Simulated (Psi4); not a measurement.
**C4H6 (1-butyne): wB97X/cc-pVDZ**

What is the vertical ionisation energy of C4H6 (1-butyne) at wB97X/cc-pVDZ? 

The results are computed with Psi4 1.11.

**What was measured.**

From NIST CCCBDB, for the gas: dipole moment 0.78 D.

How close the calculation comes is told below.

## (1) The system as given

The species is C4H6 (10 atoms), meant as a singlet with charge 0. SMILES: `C#CCC`. The coordinates come from a PBE0-D4/def2-TZVP relaxation.

Bond lengths: C1–C2 1.201 Å, C2–C3 1.453 Å, C3–C4 1.526 Å, C1–H5 1.064 Å, C3–H6 1.095 Å, C3–H7 1.095 Å, C4–H8 1.092 Å, C4–H9 1.091 Å, C4–H10 1.091 Å. Some angles: C1–C2–C3 178.8°, C2–C3–C4 112.8°, C2–C1–H5 179.7°, C2–C3–H6 108.8°, C2–C3–H7 108.8°, C4–C3–H6 110.0°, C4–C3–H7 110.0°, C3–C4–H8 110.4°, C3–C4–H9 110.8°, C3–C4–H10 110.8°.

## (2) A single-point energy at wB97X/cc-pVDZ

The input, job.in:

```
memory 2.2 GB

molecule mol {
  C     -0.710750     1.680210    -1.381330
  C     -0.058400     0.889370    -0.756470
  C      0.705410    -0.079680     0.011620
  C     -0.176980    -0.989860     0.861700
  H     -1.283760     2.383410    -1.937480
  H      1.308110    -0.680710    -0.677310
  H      1.415170     0.455960     0.650710
  H      0.435830    -1.700320     1.420050
  H     -0.763300    -0.406590     1.573470
  H     -0.871330    -1.551790     0.235040
  symmetry c1
}

set {
  reference rks
  puream true
  e_convergence 1e-09
  d_convergence 1e-08
  scf_type pk
  dft_radial_points 99
  dft_spherical_points 590
}

result, w = energy("wb97x/cc-pVDZ", return_wfn=True)
print_variables()
```

Command:

```
$ psi4 job.in job.out -n 1
```

job.out:

```text
[...]
  Running in c1 symmetry.
[...]
  Nuclear repulsion =  103.209979251937085
[...]
  Multiplicity = 1
[...]
  Nalpha       = 15
  Nbeta        = 15
[...]
    Number of basis functions: 86
[...]
   @RKS iter   1:  -155.78126775636147   -7.28650e-01   5.72053e-03 ADIIS/DIIS
[...]
   @RKS iter  12:  -155.92655943185275   -1.21645e-11   5.11210e-09 DIIS
[...]
    Orbital Energies [Eh]
    ---------------------
    Doubly Occupied:
       1A    -10.293274     2A    -10.269105     3A    -10.267722
       4A    -10.257249     5A     -0.934787     6A     -0.852935
       7A     -0.766253     8A     -0.637367     9A     -0.578323
      10A     -0.572854    11A     -0.508875    12A     -0.476203
      13A     -0.468460    14A     -0.367137    15A     -0.365447
[...]
  @RKS Final Energy:  -155.92655943185275
   => Energetics <=
    Nuclear Repulsion Energy =            103.2099792519370851
    One-Electron Energy =                -412.2669225332020346
    Two-Electron Energy =                 169.4539111555127704
    DFT Exchange-Correlation Energy =     -16.3235273061006048
    Empirical Dispersion Energy =           0.0000000000000000
    VV10 Nonlocal Energy =                  0.0000000000000000
    Total Energy =                       -155.9265594318527519
[...]
 Multipole Moments:
 ------------------------------------------------------------------------------------
     Multipole            Electronic (a.u.)      Nuclear  (a.u.)        Total (a.u.)
 ------------------------------------------------------------------------------------
 L = 1.  Multiply by 2.5417464519 to convert [e a0] to [Debye]
 Dipole X            :         -0.3763863            0.5010480            0.1246618
 Dipole Y            :          2.9134051           -3.1222669           -0.2088619
 Dipole Z            :         -2.4633257            2.6319592            0.1686335
 Magnitude           :                                                    0.2959748
[...]
```

Wall time 26 s (1 thread of Intel Xeon Platinum 8488C (Sapphire Rapids), shared host); peak memory 1 GiB.

## (3) The doublet cation at the same level

The input, c4h6.inp:

```
memory 2200 mb

molecule system {
  1 2
  C     -0.710750     1.680210    -1.381330
  C     -0.058400     0.889370    -0.756470
  C      0.705410    -0.079680     0.011620
  C     -0.176980    -0.989860     0.861700
  H     -1.283760     2.383410    -1.937480
  H      1.308110    -0.680710    -0.677310
  H      1.415170     0.455960     0.650710
  H      0.435830    -1.700320     1.420050
  H     -0.763300    -0.406590     1.573470
  H     -0.871330    -1.551790     0.235040
  units angstrom
  symmetry c1
  no_reorient
  no_com
}

set basis cc-pVDZ
set reference uks
set puream true
set e_convergence 1e-09
set d_convergence 1e-08
set scf_type pk
set dft_radial_points 99
set dft_spherical_points 590
set maxiter 100

energy_value, wavefunction = energy('wb97x', return_wfn=True)
oeprop(wavefunction, 'DIPOLE', 'MULLIKEN_CHARGES', 'WIBERG_LOWDIN_INDICES', title='WB97X')
```

Command:

```
$ psi4 -i c4h6.inp -o c4h6.out -n 1
```

c4h6.out, cut to the lines that bear on the results:

```text
[...]
  Running in c1 symmetry.
[...]
  Nuclear repulsion =  103.209979251937085
[...]
  Multiplicity = 2
[...]
  Nalpha       = 15
  Nbeta        = 14
[...]
    Number of basis functions: 86
[...]
   @UKS iter   1:  -155.46751090661289   -4.14893e-01   4.15399e-03 DIIS/ADIIS
[...]
   @UKS iter  23:  -155.55571209259801   -7.25464e-10   4.54724e-09 DIIS
[...]
   @S^2 Observed:                7.531989072E-01
[...]
  @UKS Final Energy:  -155.55571209259801
   => Energetics <=
    Nuclear Repulsion Energy =            103.2099792519370851
    One-Electron Energy =                -404.5940343892875148
    Two-Electron Energy =                 161.9997590725458565
    DFT Exchange-Correlation Energy =     -16.1714160277934695
    Empirical Dispersion Energy =           0.0000000000000000
    VV10 Nonlocal Energy =                  0.0000000000000000
    Total Energy =                       -155.5557120925980144
[...]
 Multipole Moments:
 ------------------------------------------------------------------------------------
     Multipole            Electronic (a.u.)      Nuclear  (a.u.)        Total (a.u.)
 ------------------------------------------------------------------------------------
 L = 1.  Multiply by 2.5417464519 to convert [e a0] to [Debye]
 Dipole X            :          2.0643295           -2.2744744           -0.2101448
 Dipole Y            :        -12.7348773           14.1733239            1.4384466
 Dipole Z            :         10.7328274          -11.9476045           -1.2147770
 Magnitude           :                                                    1.8944584
[...]
  Mulliken Charges: (a.u.)
   Center  Symbol    Alpha    Beta     Spin     Total
       1     C     3.28752  2.78332  0.50420 -0.07084
       2     C     2.95948  2.57030  0.38918  0.47022
       3     C     3.04265  3.02092  0.02173 -0.06358
       4     C     3.03260  3.03471 -0.00210 -0.06731
       5     H     0.42905  0.44959 -0.02055  0.12136
       6     H     0.44162  0.39245  0.04917  0.16594
       7     H     0.44156  0.39259  0.04897  0.16585
       8     H     0.44870  0.44943 -0.00073  0.10187
       9     H     0.45841  0.45333  0.00508  0.08827
      10     H     0.45842  0.45336  0.00506  0.08823
[...]
```

It took 58 s on 1 thread of Intel Xeon Platinum 8488C (Sapphire Rapids), shared host; peak memory 1 GiB.

## (4) Summary of results

At wB97X/cc-pVDZ:

| quantity | value |
| --- | --- |
| singlet C4H6: total energy | -155.92656 Eh |
| singlet C4H6: dipole moment | 0.75 D |
| singlet C4H6: HOMO energy | -9.94 eV |
| singlet C4H6: LUMO energy | 3.66 eV |
| singlet C4H6: HOMO–LUMO gap | 13.60 eV |
| doublet cation: total energy | -155.55571 Eh |
| doublet cation: HOMO energy (highest over α and β) | -17.64 eV |
| doublet cation: LUMO energy (lowest over α and β) | -10.22 eV |
| doublet cation: ⟨S²⟩ | 0.753 |
| vertical ionisation energy (to the doublet cation) | 10.091 eV |

In words: Removing an electron at fixed nuclei costs 10.09 eV (974 kJ/mol). −ε(HOMO) before ionisation, 9.94 eV, is 0.15 eV below this ionisation energy. At wB97X/cc-pVDZ: Experiment gives 0.78 D for the dipole moment (NIST CCCBDB), so the computed value is 0.03 D (4 %) too low.
